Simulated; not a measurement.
# BCl2 (doublet): wave-function methods side by side at distance B1–Cl2 = 2.696 Å, cc-pVDZ

Aim: climb from Hartree-Fock through coupled cluster and multireference methods for BCl2 (doublet) at one geometry and basis, and see what each rung misses.

Program: an electronic-structure code, Gaussian basis. Level of theory: cc-pVDZ, core rule «outside noble gas», up to 11 orbitals frozen. These are calculated values, not measurements.

The runs, in order: UHF; CCSD(T) on ROHF; CCSD(T) on UHF; BCCD(T) on ROHF; CISD; CCSDT(Q) on ROHF; CCSDT(Q) on UHF; CASSCF and MRCISD+Q, 3 electrons in 3 orbitals; CASSCF and NEVPT2, 3 electrons in 3 orbitals; CASSCF and MRCISD+Q, 13 electrons in 10 orbitals; CASSCF and NEVPT2, 13 electrons in 10 orbitals.

36 further runs of the same task are left out: 12 for a known fault of the program, 1 for a mislabelled method, 18 that didn't finish, 5 set aside as unsound or not needed.

## 1. What is computed

The geometry derives from a PBE0/def2-TZVP stationary point (not a proven minimum). One bond is set to the value named and the two fragments are kept rigid.

3 atoms, charge 0, spin multiplicity 2.

Atoms are counted from 1 here; the program's logs count them from 0.

Bond lengths: B1–Cl3 1.720 Å.

In the tables R marks a restricted open-shell determinant and U an unrestricted one; 'pair' is the active space of 3 electrons in 3 orbitals; 'valence' is the active space of 13 electrons in 10 orbitals; energies count from the table's Hartree-Fock row.

## 2. UHF

The input, in.yaml:

```yaml
crystal:
  periodic: [false, false, false]
  atoms:
    - {symbol: B, position_ang: [0.000000, -0.878199, 0.376341]}
    - {symbol: Cl, position_ang: [0.000000, 0.357592, -2.019748]}
    - {symbol: Cl, position_ang: [0.000000, -0.089795, 1.904987]}
basis:
  gaussian: {orbitals: cc-pVDZ}
magnetization: {spin_polarized: true, initial_magnetization: 1}
hamiltonian: {xc: hf}
output: {orbitals: {seedname: orbitals}}
```

Started as:

```console
$ dft run in.yaml --threads 1 --pin off --events-out ev --progress --plain --max-ram 2393MiB
```

The log of the run:

```text
Functional definition: HF
  name "HF"
  cite "Fock, Z. Phys. 61, 126 (1930) doi:10.1007/BF01340294"
  parent pbe
  exchange = exact_x
  correlation = 0
523 factors; integrals over basis functions are off by at most 6.1e-4 eV
mean field evaluation 1: about -25673.8995 eV, gradient 1.6e1 eV
mean field evaluation 2: about -25673.9345 eV, gradient 1.6e1 eV
mean field evaluation 4: about -25676.7295 eV, gradient 2.9e0 eV
mean field evaluation 8: about -25677.2575 eV, gradient 4.3e-1 eV
mean field evaluation 16: about -25677.2732 eV, gradient 1.7e-5 eV
mean field evaluation 32: about -25677.2310 eV, gradient 4.5e-1 eV
mean field evaluation 64: about -25676.8513 eV, gradient 1.3e0 eV
mean field evaluation 96: about -25676.2669 eV, gradient 2.5e-2 eV
mean field evaluation 128: about -25675.1435 eV, gradient 1.2e0 eV
mean field evaluation 160: about -25676.2629 eV, gradient 3.3e-1 eV
mean field evaluation 192: about -25677.0241 eV, gradient 1.4e0 eV
mean field -25677.27322241 eV, -943.6223862426 hartree, gradient 1.6e-5 eV, S^2 0.975496; 4 other end points of the search recorded, 0 dependent functions left out
reference -25677.27322241 eV, -943.6223862426 hartree; 20, 19 occupied and 30, 31 virtual orbitals, 523 factors
Total energy: -25677.27322241 eV, -943.6223862426 hartree
```

Run time: 2.4 s. Hardware: 1 thread of Arm Neoverse V1, shared host.

From the report: ⟨S²⟩ of the determinant 0.975 (pure doublet: 0.75).

## 3. CCSD(T) on ROHF

in.yaml: that of step 2 with these lines changed.

```diff
@@ -8,4 +8,4 @@
   gaussian: {orbitals: cc-pVDZ}
-magnetization: {spin_polarized: true, initial_magnetization: 1}
-hamiltonian: {xc: hf}
-output: {orbitals: {seedname: orbitals}}
+magnetization: {spin_polarized: false, initial_magnetization: 1}
+correlation: {method: ccsd_t, electrons: outside_noble_gas}
+output: {forces: true}
```

The command is unchanged.

The log of the run (excerpt; [...] marks lines left out):

```text
Functional definition: HF
  name "HF"
  cite "Fock, Z. Phys. 61, 126 (1930) doi:10.1007/BF01340294"
  parent pbe
[...]
523 factors; integrals over basis functions are off by at most 6.1e-4 eV
[...]
mean field -25676.82260737 eV, -943.6058264455 hartree, gradient 3.1e-6 eV, S^2 0.750000; 18 other end points of the search recorded, 0 dependent functions left out
[...]
determinant -25676.82260737 eV, -943.6058264455 hartree, with singles and doubles -25686.87570675 eV, -943.9752710332 hartree
determinant -25676.68229093 eV, -943.6006699114 hartree, with singles and doubles -25686.79589092 eV, -943.9723378557 hartree
determinant -25676.66901559 eV, -943.6001820516 hartree, with singles and doubles -25686.85140948 eV, -943.9743781252 hartree
determinant -25676.16125379 eV, -943.5815221495 hartree, with singles and doubles -25685.95491403 eV, -943.9414325249 hartree
[...]
11 core orbitals not correlated: weight in the atoms' cores, before any rotation towards them, 1.000 or more for the frozen orbitals, at most 0.000 for the correlated occupied ones
reference -25676.66901559 eV, -943.6001820516 hartree; 9, 8 occupied and 30, 31 virtual orbitals, 523 factors
second order -9.08722282 eV of doubles, -0.15715412 eV of singles
cycle   1  -10.19370754 eV  change    6.9e-7 eV  update   3.4e-6
cycle   2  -10.19370581 eV  change    1.7e-6 eV  update   2.1e-6
perturbative correction -0.34434881 eV, -0.0126545852 hartree
[...]
Total energy: -25687.20707020 eV, -943.9874484157 hartree
Atom 0 at     0.000000    -0.878199     0.376341 Å, force     0.000000     0.852835    -1.314803 eV/Å
Atom 1 at     0.000000     0.357592    -2.019748 Å, force     0.000000    -0.771217     1.534562 eV/Å
Atom 2 at     0.000000    -0.089795     1.904987 Å, force     0.000000    -0.081617    -0.219759 eV/Å
Dipole moment:    -0.000000    -0.091506     0.700096 e Å
```

Wall time 20 s (1 thread of Arm Neoverse V1, shared host).

From the report: correlation -10.5381 eV; T1 0.038; largest double amplitude 0.12.

## 4. CCSD(T) on UHF

in.yaml: that of step 3 with these lines changed.

```diff
@@ -8,3 +8,3 @@
   gaussian: {orbitals: cc-pVDZ}
-magnetization: {spin_polarized: false, initial_magnetization: 1}
+magnetization: {spin_polarized: true, initial_magnetization: 1}
 correlation: {method: ccsd_t, electrons: outside_noble_gas}
```

The command is unchanged.

The log of the run (excerpt; [...] marks lines left out):

```text
Functional definition: HF
  name "HF"
  cite "Fock, Z. Phys. 61, 126 (1930) doi:10.1007/BF01340294"
  parent pbe
[...]
523 factors; integrals over basis functions are off by at most 6.1e-4 eV
[...]
mean field -25677.27322241 eV, -943.6223862426 hartree, gradient 2.9e-6 eV, S^2 0.975495; 19 other end points of the search recorded, 0 dependent functions left out
determinant -25677.27322241 eV, -943.6223862426 hartree, with singles and doubles -25686.89742218 eV, -943.9760690606 hartree
determinant -25676.29047118 eV, -943.5862708012 hartree, with singles and doubles -25685.94369779 eV, -943.9410203357 hartree
determinant -25676.26602558 eV, -943.5853724420 hartree, with singles and doubles -25685.94056979 eV, -943.9409053838 hartree
determinant -25676.25681087 eV, -943.5850338075 hartree, with singles and doubles -25685.96131424 eV, -943.9416677284 hartree
[...]
11 core orbitals not correlated: weight in the atoms' cores, before any rotation towards them, 1.000 or more for the frozen orbitals, at most 0.000 for the correlated occupied ones
reference -25677.27322241 eV, -943.6223862426 hartree; 9, 8 occupied and 30, 31 virtual orbitals, 523 factors
second order -8.43110937 eV of doubles, -0.00000000 eV of singles
cycle   1  -9.62769846 eV  change   -3.5e-3 eV  update   3.0e-3
[...]
cycle  17  -9.63427743 eV  change    8.3e-7 eV  update   4.3e-7
perturbative correction -0.28729967 eV, -0.0105580683 hartree
[...]
Total energy: -25687.19479952 eV, -943.9869974762 hartree
Atom 0 at     0.000000    -0.878199     0.376341 Å, force    -0.000000     0.867160    -1.318292 eV/Å
Atom 1 at     0.000000     0.357592    -2.019748 Å, force     0.000000    -0.779303     1.550405 eV/Å
Atom 2 at     0.000000    -0.089795     1.904987 Å, force     0.000000    -0.087857    -0.232113 eV/Å
Dipole moment:    -0.000000    -0.093891     0.707654 e Å
```

Run time: 26 s. Hardware: 1 thread of Arm Neoverse V1, shared host.

From the report: ⟨S²⟩ of the determinant 0.975 (pure doublet: 0.75); correlation -9.9216 eV; T1 0.035; largest double amplitude 0.08.

## 5. BCCD(T) on ROHF

in.yaml: that of step 4 with these lines changed.

```diff
@@ -8,4 +8,3 @@
   gaussian: {orbitals: cc-pVDZ}
-magnetization: {spin_polarized: true, initial_magnetization: 1}
-correlation: {method: ccsd_t, electrons: outside_noble_gas}
-output: {forces: true}
+magnetization: {spin_polarized: false, initial_magnetization: 1}
+correlation: {method: bccd_t, electrons: outside_noble_gas}
```

Same command.

The log of the run (excerpt; [...] marks lines left out):

```text
Functional definition: HF
  name "HF"
  cite "Fock, Z. Phys. 61, 126 (1930) doi:10.1007/BF01340294"
  parent pbe
[...]
523 factors; integrals over basis functions are off by at most 6.1e-4 eV
[...]
mean field -25676.82260737 eV, -943.6058264455 hartree, gradient 3.1e-6 eV, S^2 0.750000; 18 other end points of the search recorded, 0 dependent functions left out
[...]
determinant -25676.82260737 eV, -943.6058264455 hartree, with singles and doubles -25686.87570675 eV, -943.9752710332 hartree
determinant -25676.68229093 eV, -943.6006699114 hartree, with singles and doubles -25686.79589092 eV, -943.9723378557 hartree
determinant -25676.66901559 eV, -943.6001820516 hartree, with singles and doubles -25686.85140948 eV, -943.9743781252 hartree
determinant -25676.16125379 eV, -943.5815221495 hartree, with singles and doubles -25685.95491403 eV, -943.9414325249 hartree
[...]
determinant -25676.82260737 eV, -943.6058264455 hartree, with singles and doubles -25686.89461200 eV, -943.9759657883 hartree
determinant -25676.68229093 eV, -943.6006699114 hartree, with singles and doubles -25686.83511450 eV, -943.9737792956 hartree
determinant -25676.66901559 eV, -943.6001820516 hartree, with singles and doubles -25686.86272383 eV, -943.9747939197 hartree
[...]
11 core orbitals not correlated: weight in the atoms' cores, before any rotation towards them, 1.000 or more for the frozen orbitals, at most 0.000 for the correlated occupied ones
reference -25676.66901559 eV, -943.6001820516 hartree; 9, 8 occupied and 30, 31 virtual orbitals, 523 factors
second order -9.08722282 eV of doubles, -0.15715412 eV of singles
cycle   1  -10.20327437 eV  change   -9.6e-3 eV  update   3.2e-2
[...]
cycle  13  -10.20027550 eV  change    9.3e-6 eV  update   1.3e-5
perturbative correction -0.33074633 eV, -0.0121547033 hartree
Total energy: -25687.20003741 eV, -943.9871899653 hartree
```

It took 16 s on 1 thread of Arm Neoverse V1, shared host.

From the report: correlation -10.5310 eV; largest double amplitude 0.09.

## 6. CISD

in.yaml: that of step 5 with these lines changed.

```diff
@@ -9,2 +9,2 @@
 magnetization: {spin_polarized: false, initial_magnetization: 1}
-correlation: {method: bccd_t, electrons: outside_noble_gas}
+correlation: {active_space: {ras: {orbitals: [8, 1, 30], electrons: 17, max_holes: 2, max_particles: 2}, fixed_orbitals: true}}
```

The command is unchanged.

The log of the run (excerpt; [...] marks lines left out):

```text
Functional definition: HF
  name "HF"
  cite "Fock, Z. Phys. 61, 126 (1930) doi:10.1007/BF01340294"
  parent pbe
[...]
523 factors; integrals over basis functions are off by at most 6.1e-4 eV
[...]
mean field -25676.82260737 eV, -943.6058264455 hartree, gradient 3.1e-6 eV, S^2 0.750000; 16 other end points of the search recorded, 0 dependent functions left out
reference -25676.82260737 eV, -943.6058264455 hartree; 20, 19 occupied and 30, 31 virtual orbitals, 523 factors
state -25685.62745522 eV, -943.9293986359 hartree
Total energy: -25685.62745522 eV, -943.9293986359 hartree
```

Wall time 10 s (1 thread of Arm Neoverse V1, shared host).

From the report: 76,457 determinants.

## 7. CCSDT(Q) on ROHF

in.yaml: that of step 6 with these lines changed.

```diff
@@ -9,2 +9,2 @@
 magnetization: {spin_polarized: false, initial_magnetization: 1}
-correlation: {active_space: {ras: {orbitals: [8, 1, 30], electrons: 17, max_holes: 2, max_particles: 2}, fixed_orbitals: true}}
+correlation: {method: ccsdt_q, electrons: outside_noble_gas}
```

Launched as before.

The log of the run (excerpt; [...] marks lines left out):

```text
Functional definition: HF
  name "HF"
  cite "Fock, Z. Phys. 61, 126 (1930) doi:10.1007/BF01340294"
  parent pbe
[...]
945 factors; integrals over basis functions are off by at most 1.8e-7 eV
[...]
mean field -25676.82266473 eV, -943.6058285534 hartree, gradient 3.0e-6 eV, S^2 0.750000; 18 other end points of the search recorded, 0 dependent functions left out
[...]
determinant -25676.82266473 eV, -943.6058285534 hartree, with singles and doubles -25686.87580080 eV, -943.9752744896 hartree
determinant -25676.68234832 eV, -943.6006720203 hartree, with singles and doubles -25686.79598350 eV, -943.9723412580 hartree
determinant -25676.66907271 eV, -943.6001841508 hartree, with singles and doubles -25686.85150359 eV, -943.9743815835 hartree
determinant -25676.16130326 eV, -943.5815239675 hartree, with singles and doubles -25685.95500020 eV, -943.9414356916 hartree
[...]
determinant -25676.82266473 eV, -943.6058285534 hartree, with singles and doubles -25686.89470591 eV, -943.9759692395 hartree
determinant -25676.68234832 eV, -943.6006720203 hartree, with singles and doubles -25686.83520768 eV, -943.9737827202 hartree
determinant -25676.66907271 eV, -943.6001841508 hartree, with singles and doubles -25686.86281714 eV, -943.9747973489 hartree
[...]
11 core orbitals not correlated: weight in the atoms' cores, before any rotation towards them, 1.000 or more for the frozen orbitals, at most 0.000 for the correlated occupied ones
reference -25676.66907271 eV, -943.6001841508 hartree; 9, 8 occupied and 30, 31 virtual orbitals, 945 factors
second order -9.08726054 eV of doubles, -0.15715400 eV of singles
cycle   1  -9.76656815 eV  change   -5.1e-1 eV  update   1.2e-1
[...]
cycle  30  -10.57550967 eV  change   -6.9e-7 eV  update   1.7e-6
perturbative correction -0.02742336 eV, -0.0010077899 hartree
Total energy: -25687.27200575 eV, -943.9898347529 hartree
```

Run time: 2.1 min. Hardware: 1 thread of Arm Neoverse V1, shared host; peak memory 1.1 GiB.

From the report: correlation -10.6029 eV; T1 0.038; largest double amplitude 0.16.

[end of part 1 of 2]
